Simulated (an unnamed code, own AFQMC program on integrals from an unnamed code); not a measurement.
# MgSi (singlet): AFQMC on the coupled-cluster ladder at distance Si1–Mg2 = 3.558 Å, cc-pVDZ

Aim: compute MgSi (singlet) with auxiliary-field quantum Monte Carlo on the same integrals as coupled cluster, and set the energies side by side.

The runs use the unnamed code, Gaussian basis, and an in-house AFQMC program on its integrals; all values are calculated; cc-pVDZ, frozen cores.

To be run: Full CI; PBE (unrestricted); CCSD(T) on RHF; Full CI; r2SCAN (unrestricted); CCSDT(Q) on RHF; CCSDTQ on RHF; PBE0 (unrestricted); B3LYP (unrestricted); wB97M-V (unrestricted); B2PLYP (unrestricted); Phaseless AFQMC, CISD trial on RHF; Phaseless AFQMC, single-determinant trial on RHF; Phaseless AFQMC, CISD trial on RHF; UHF; CCSD(T) on UHF; Full CI in the symmetry of the determinant; CCSDT(Q) on UHF; CCSDTQ on UHF; Phaseless AFQMC, CISD trial on UHF; Phaseless AFQMC, single-determinant trial on UHF.

9 further runs of the same task are left out: 9 that didn't finish.

## Step 1: The geometry

The geometry derives from a PBE0/def2-TZVP stationary point (not a proven minimum). One bond is set to the value named and the two fragments are kept rigid.

2 atoms, charge 0, spin multiplicity 1.

Atoms are counted from 1 here; the program's logs count them from 0.

No contacts short enough for the rule that draws bonds.

Coordinates:

```
atom   x (Å)   y (Å)   z (Å)
 Si1  0.0000  0.0000  0.0000
 Mg2  0.0000  0.0000  3.5580
```

## Step 2: Full CI

in.yaml

```yaml
crystal:
  periodic: [false, false, false]
  atoms:
    - {symbol: Si, position_ang: [0.000000, 0.000000, 0.000000]}
    - {symbol: Mg, position_ang: [0.000000, 0.000000, 3.558000]}
basis:
  gaussian: {orbitals: cc-pVDZ}
correlation: {method: fci, electrons: outside_noble_gas}
```

The run is started by

```sh
> dft run in.yaml --threads 1 --pin off --events-out ev --progress --plain --max-ram 16896MiB --backend cuda --devices 0, --max-vram 18GiB
```

The program printed, shortened:

```text
Functional definition: HF
  name "HF"
  cite "Fock, Z. Phys. 61, 126 (1930) doi:10.1007/BF01340294"
  parent pbe
[...]
649 factors; integrals over basis functions are off by at most 1.3e-7 eV
[...]
mean field -13290.04608877 eV, -488.4001854456 hartree, gradient 5.3e-6 eV, S^2 0.000000; 13 other end points of the search recorded, 0 dependent functions left out; unrestricted orbitals would lower it
determinant -13290.04608877 eV, -488.4001854456 hartree, with singles and doubles -13293.29602658 eV, -488.5196184571 hartree
determinant -13289.78440746 eV, -488.3905688346 hartree, with singles and doubles -13293.04734233 eV, -488.5104794794 hartree
determinant -13290.04608877 eV, -488.4001854456 hartree, with singles and doubles -13293.31075740 eV, -488.5201598048 hartree
determinant -13289.78440746 eV, -488.3905688346 hartree, with singles and doubles -13293.06758711 eV, -488.5112234613 hartree
unrestricted determinant -13291.37159803 eV, -488.4488970124 hartree, S^2 1.1566
10 core orbitals not correlated: weight in the atoms' cores, before any rotation towards them, 1.000 or more for the frozen orbitals, at most 0.000 for the correlated occupied ones
reference -13290.04608877 eV, -488.4001854456 hartree; 3, 3 occupied and 23, 23 virtual orbitals, 649 factors
state -13293.57373013 eV, -488.5298238745 hartree
Total energy: -13293.57373013 eV, -488.5298238745 hartree
```

It took 35 s on 1 × NVIDIA H100 80GB HBM3 with 1 thread of AMD EPYC 7R13 (Zen 3), shared host; peak host memory 1.6 GiB.

From the report: 1,690,944 determinants, symmetry A1.

## Step 3: PBE (unrestricted)

Edit in.yaml of step 2 so:

```diff
@@ -7,2 +7,4 @@
   gaussian: {orbitals: cc-pVDZ}
-correlation: {method: fci, electrons: outside_noble_gas}
+magnetization: {spin_polarized: true, initial_magnetization: 0}
+hamiltonian: {xc: {name: PBE}}
+output: {orbitals: {seedname: orbitals}}
```

The run is started by

```sh
> dft run in.yaml --threads 1 --pin off --events-out ev --progress --plain --max-ram 5632MiB --backend cpu
```

The program printed, shortened:

```text
Functional definition: PBE
  name "PBE"
  cite "Perdew, Burke & Ernzerhof, Phys. Rev. Lett. 77, 3865 (1996) doi:10.1103/PhysRevLett.77.3865"
  parent pbe
[...]
349 factors; integrals over basis functions are off by at most 7.9e-4 eV
[...]
mean field -13310.99279815 eV, -489.1699628170 hartree, gradient 4.1e-6 eV, S^2 1.008773; 15 other end points of the search recorded, 0 dependent functions left out
reference -13310.99282862 eV, -489.1699639367 hartree; 13, 13 occupied and 23, 23 virtual orbitals, 349 factors
Total energy: -13310.99282862 eV, -489.1699639367 hartree
```

Wall time 5.5 s (1 thread of AMD EPYC 7R13 (Zen 3), shared host); peak memory 1.6 GiB.

From the report: ⟨S²⟩ of the determinant 1.009 (pure singlet: 0.00). The determinant is far from a pure spin state, so its energy mixes those of several spin states (harmless only where they are near-degenerate, as at dissociation).

## Step 4: CCSD(T) on RHF

in.yaml

```yaml
crystal:
  periodic: [false, false, false]
  atoms:
    - {symbol: Si, position_ang: [0.000000, 0.000000, 0.000000]}
    - {symbol: Mg, position_ang: [0.000000, 0.000000, 3.558000]}
basis:
  gaussian: {orbitals: cc-pVDZ}
magnetization: {spin_polarized: false}
correlation: {method: ccsd_t, electrons: outside_noble_gas, hamiltonian_folder: ham}
```

The run is started by

```sh
> dft run in.yaml --threads 1 --pin off --events-out ev --progress --plain --max-ram 16896MiB --backend cuda --devices 0, --max-vram 18GiB
```

The program printed, shortened:

```text
Functional definition: HF
  name "HF"
  cite "Fock, Z. Phys. 61, 126 (1930) doi:10.1007/BF01340294"
  parent pbe
[...]
349 factors; integrals over basis functions are off by at most 7.9e-4 eV
[...]
mean field -13290.04608338 eV, -488.4001852474 hartree, gradient 4.9e-6 eV, S^2 0.000000; 13 other end points of the search recorded, 0 dependent functions left out; unrestricted orbitals would lower it
[...]
reference -13290.04608338 eV, -488.4001852474 hartree; 3, 3 occupied and 23, 23 virtual orbitals, 349 factors
second order -2.22450768 eV of doubles, -0.00000000 eV of singles
cycle   1  -3.26464415 eV  change    4.1e-6 eV  update   4.6e-6
[...]
cycle   5  -3.26462946 eV  change    1.4e-6 eV  update   1.1e-6
perturbative correction -0.12362166 eV, -0.0045430120 hartree
Total energy: -13293.43433449 eV, -488.5247011792 hartree
```

Wall time 8 s (1 × NVIDIA H100 80GB HBM3 with 1 thread of AMD EPYC 7R13 (Zen 3), shared host); peak host memory 1.6 GiB.

From the report: correlation -3.3883 eV; T1 0.021; largest double amplitude 0.27.

This run also writes the integrals to the folder ham.

## Step 5: Full CI

in.yaml

```yaml
hamiltonian:
  integrals:
    folder: ../ham
correlation: {method: fci}
```

Same command.

The program printed:

```text
Functional definition: HF
  name "HF"
  cite "Fock, Z. Phys. 61, 126 (1930) doi:10.1007/BF01340294"
  parent pbe
  exchange = exact_x
  correlation = 0
reference -13290.04608338 eV, -488.4001852474 hartree; 3, 3 occupied and 23, 23 virtual orbitals, 349 factors
state -13293.57370566 eV, -488.5298229750 hartree
Total energy: -13293.57370566 eV, -488.5298229750 hartree
```

Wall time 12 s (1 × NVIDIA H100 80GB HBM3 with 1 thread of AMD EPYC 7R13 (Zen 3), shared host); peak host memory 1.6 GiB.

From the report: 1,690,944 determinants.

## Step 6: r2SCAN (unrestricted)

in.yaml

```yaml
crystal:
  periodic: [false, false, false]
  atoms:
    - {symbol: Si, position_ang: [0.000000, 0.000000, 0.000000]}
    - {symbol: Mg, position_ang: [0.000000, 0.000000, 3.558000]}
basis:
  gaussian: {orbitals: cc-pVDZ}
magnetization: {spin_polarized: true, initial_magnetization: 0}
hamiltonian: {xc: {name: r2SCAN}}
```

The run is started by

```sh
> dft run in.yaml --threads 1 --pin off --events-out ev --progress --plain --max-ram 5632MiB --backend cpu
```

The program printed, shortened:

```text
Functional definition: r2SCAN
  name "r2SCAN"
  cite "Furness, Kaplan, Ning, Perdew & Sun, J. Phys. Chem. Lett. 11, 8208 (2020) doi:10.1021/acs.jpclett.0c02405"
  cite "Furness, Kaplan, Ning, Perdew & Sun, J. Phys. Chem. Lett. 11, 9248 (2020) doi:10.1021/acs.jpclett.0c03077"
  parent r2scan
[...]
349 factors; integrals over basis functions are off by at most 7.9e-4 eV
[...]
mean field -13316.70116239 eV, -489.3797413337 hartree, gradient 7.5e-6 eV, S^2 1.017566; 13 other end points of the search recorded, 0 dependent functions left out
reference -13316.70117868 eV, -489.3797419324 hartree; 13, 13 occupied and 23, 23 virtual orbitals, 349 factors
Total energy: -13316.70117868 eV, -489.3797419324 hartree
```

Run time: 19 s. Hardware: 1 thread of AMD EPYC 7R13 (Zen 3), shared host; peak memory 1.6 GiB.

From the report: ⟨S²⟩ of the determinant 1.018 (pure singlet: 0.00). The determinant is far from a pure spin state, so its energy mixes those of several spin states (harmless only where they are near-degenerate, as at dissociation).

## Step 7: CCSDT(Q) on RHF

Edit in.yaml of step 6 so:

```diff
@@ -7,3 +7,3 @@
   gaussian: {orbitals: cc-pVDZ}
-magnetization: {spin_polarized: true, initial_magnetization: 0}
-hamiltonian: {xc: {name: r2SCAN}}
+magnetization: {spin_polarized: false}
+correlation: {method: ccsdt_q, electrons: outside_noble_gas}
```

The run is started by

```sh
> dft run in.yaml --threads 1 --pin off --events-out ev --progress --plain --max-ram 16896MiB --backend cuda --devices 0, --max-vram 18GiB
```

The program printed, shortened:

```text
Functional definition: HF
  name "HF"
  cite "Fock, Z. Phys. 61, 126 (1930) doi:10.1007/BF01340294"
  parent pbe
[...]
649 factors; integrals over basis functions are off by at most 1.3e-7 eV
[...]
mean field -13290.04608877 eV, -488.4001854456 hartree, gradient 5.3e-6 eV, S^2 0.000000; 13 other end points of the search recorded, 0 dependent functions left out; unrestricted orbitals would lower it
[...]
reference -13290.04608877 eV, -488.4001854456 hartree; 3, 3 occupied and 23, 23 virtual orbitals, 649 factors
second order -2.22454322 eV of doubles, -0.00000000 eV of singles
cycle   1  -2.79173741 eV  change   -5.7e-1 eV  update   1.0e-1
[...]
cycle  34  -3.50166039 eV  change   -5.1e-7 eV  update   4.7e-7
perturbative correction -0.02150601 eV, -0.0007903314 hartree
WARN: these amplitudes may be one of several solutions (largest doubles amplitude 0.73, level shift 0.00 eV)
Total energy: -13293.56925517 eV, -488.5296594226 hartree
```

Wall time 4.6 s (1 × NVIDIA H100 80GB HBM3 with 1 thread of AMD EPYC 7R13 (Zen 3), shared host); peak host memory 1.6 GiB.

From the report: correlation -3.5232 eV; T1 0.024; largest double amplitude 0.73. The report flags that the cluster equations may have other roots.

## Step 8: CCSDTQ on RHF

Edit in.yaml of step 7 so:

```diff
@@ -8,2 +8,2 @@
 magnetization: {spin_polarized: false}
-correlation: {method: ccsdt_q, electrons: outside_noble_gas}
+correlation: {method: ccsdtq, electrons: outside_noble_gas}
```

Launched as before.

The program printed, shortened:

```text
Functional definition: HF
  name "HF"
  cite "Fock, Z. Phys. 61, 126 (1930) doi:10.1007/BF01340294"
  parent pbe
[...]
649 factors; integrals over basis functions are off by at most 1.3e-7 eV
[...]
mean field -13290.04608877 eV, -488.4001854456 hartree, gradient 5.3e-6 eV, S^2 0.000000; 13 other end points of the search recorded, 0 dependent functions left out; unrestricted orbitals would lower it
[...]
reference -13290.04608877 eV, -488.4001854456 hartree; 3, 3 occupied and 23, 23 virtual orbitals, 649 factors
second order -2.22454322 eV of doubles, -0.00000000 eV of singles
cycle   1  -2.79173884 eV  change   -5.7e-1 eV  update   1.0e-1
[...]
cycle  15  -3.52700405 eV  change    5.7e-8 eV  update   3.9e-7
WARN: these amplitudes may be one of several solutions (largest doubles amplitude 0.83, level shift 0.00 eV)
Total energy: -13293.57309283 eV, -488.5298004539 hartree
```

Wall time 5.5 s (1 × NVIDIA H100 80GB HBM3 with 1 thread of AMD EPYC 7R13 (Zen 3), shared host); peak host memory 1.6 GiB.

From the report: correlation -3.5270 eV; T1 0.025; largest double amplitude 0.83. The report flags that the cluster equations may have other roots.

## Step 9: PBE0 (unrestricted)

in.yaml

```yaml
crystal:
  periodic: [false, false, false]
  atoms:
    - {symbol: Si, position_ang: [0.000000, 0.000000, 0.000000]}
    - {symbol: Mg, position_ang: [0.000000, 0.000000, 3.558000]}
basis:
  gaussian: {orbitals: cc-pVDZ}
magnetization: {spin_polarized: true, initial_magnetization: 0}
hamiltonian: {xc: {name: PBE0}}
output: {orbitals: {seedname: orbitals}}
```

The run is started by

```sh
> dft run in.yaml --threads 1 --pin off --events-out ev --progress --plain --max-ram 5632MiB --backend cpu
```

The program printed, shortened:

```text
Functional definition: PBE0
  name "PBE0"
  cite "Adamo & Barone, J. Chem. Phys. 110, 6158 (1999) doi:10.1063/1.478522"
  cite "Perdew, Burke & Ernzerhof, Phys. Rev. Lett. 77, 3865 (1996) doi:10.1103/PhysRevLett.77.3865"
  parent pbe
[...]
349 factors; integrals over basis functions are off by at most 7.9e-4 eV
[...]
mean field -13312.17426439 eV, -489.2133809004 hartree, gradient 4.4e-6 eV, S^2 1.011857; 11 other end points of the search recorded, 0 dependent functions left out
reference -13312.17428719 eV, -489.2133817383 hartree; 13, 13 occupied and 23, 23 virtual orbitals, 349 factors
Total energy: -13312.17428719 eV, -489.2133817383 hartree
```

Wall time 6 s (1 thread of AMD EPYC 7R13 (Zen 3), shared host); peak memory 1.6 GiB.

From the report: ⟨S²⟩ of the determinant 1.012 (pure singlet: 0.00). The determinant is far from a pure spin state, so its energy mixes those of several spin states (harmless only where they are near-degenerate, as at dissociation).

## Step 10: B3LYP (unrestricted)

Edit in.yaml of step 9 so:

```diff
@@ -8,3 +8,2 @@
 magnetization: {spin_polarized: true, initial_magnetization: 0}
-hamiltonian: {xc: {name: PBE0}}
-output: {orbitals: {seedname: orbitals}}
+hamiltonian: {xc: {name: B3LYP}}
```

The command is unchanged.

The program printed, shortened:

```text
Functional definition: B3LYP
  name "B3LYP"
  cite "Stephens, Devlin, Chabalowski & Frisch, J. Phys. Chem. 98, 11623 (1994) doi:10.1021/j100096a001"
  cite "Becke, Phys. Rev. A 38, 3098 (1988) doi:10.1103/PhysRevA.38.3098"
  cite "Lee, Yang & Parr, Phys. Rev. B 37, 785 (1988) doi:10.1103/PhysRevB.37.785"
  cite "Vosko, Wilk & Nusair, Can. J. Phys. 58, 1200 (1980) doi:10.1139/p80-159"
[...]
349 factors; integrals over basis functions are off by at most 7.9e-4 eV
[...]
mean field -13319.53489829 eV, -489.4838792072 hartree, gradient 6.5e-6 eV, S^2 1.008598; 13 other end points of the search recorded, 0 dependent functions left out
reference -13319.53508486 eV, -489.4838860634 hartree; 13, 13 occupied and 23, 23 virtual orbitals, 349 factors
Total energy: -13319.53508486 eV, -489.4838860634 hartree
```

Wall time 6.5 s (1 thread of AMD EPYC 7R13 (Zen 3), shared host); peak memory 1.6 GiB.

From the report: ⟨S²⟩ of the determinant 1.009 (pure singlet: 0.00). The determinant is far from a pure spin state, so its energy mixes those of several spin states (harmless only where they are near-degenerate, as at dissociation).

## Step 11: wB97M-V (unrestricted)

Edit in.yaml of step 10 so:

```diff
@@ -8,2 +8,3 @@
 magnetization: {spin_polarized: true, initial_magnetization: 0}
-hamiltonian: {xc: {name: B3LYP}}
+hamiltonian: {xc: {name: wB97M-V}}
+output: {orbitals: {seedname: orbitals}}
```

The command is unchanged.

The program printed, shortened:

```text
Functional definition: wB97M-V
  name "wB97M-V"
  cite "Mardirossian & Head-Gordon, J. Chem. Phys. 144, 214110 (2016) doi:10.1063/1.4952647"
  cite "Becke, J. Chem. Phys. 107, 8554 (1997) doi:10.1063/1.475007"
  cite "Vydrov & Van Voorhis, J. Chem. Phys. 133, 244103 (2010) doi:10.1063/1.3521275"
  # Of w^i u^j: cxij and so on, Table III.
[...]
  gx(w, u) = 1 - cx + cx01*u + cx10*w
[...]
349 factors; integrals over basis functions are off by at most 7.9e-4 eV
128 factors; integrals over basis functions are off by at most 1.3e-4 eV
[...]
mean field -13317.46309905 eV, -489.4077419895 hartree, gradient 8.3e-6 eV, S^2 1.002414; 7 other end points of the search recorded, 0 dependent functions left out
reference -13317.46313438 eV, -489.4077432877 hartree; 13, 13 occupied and 23, 23 virtual orbitals, 349 factors
Total energy: -13317.46313438 eV, -489.4077432877 hartree
```

Wall time 12 s (1 thread of AMD EPYC 7R13 (Zen 3), shared host); peak memory 1.6 GiB.

From the report: ⟨S²⟩ of the determinant 1.002 (pure singlet: 0.00). The determinant is far from a pure spin state, so its energy mixes those of several spin states (harmless only where they are near-degenerate, as at dissociation).

(Continued in part 2 of 3.)
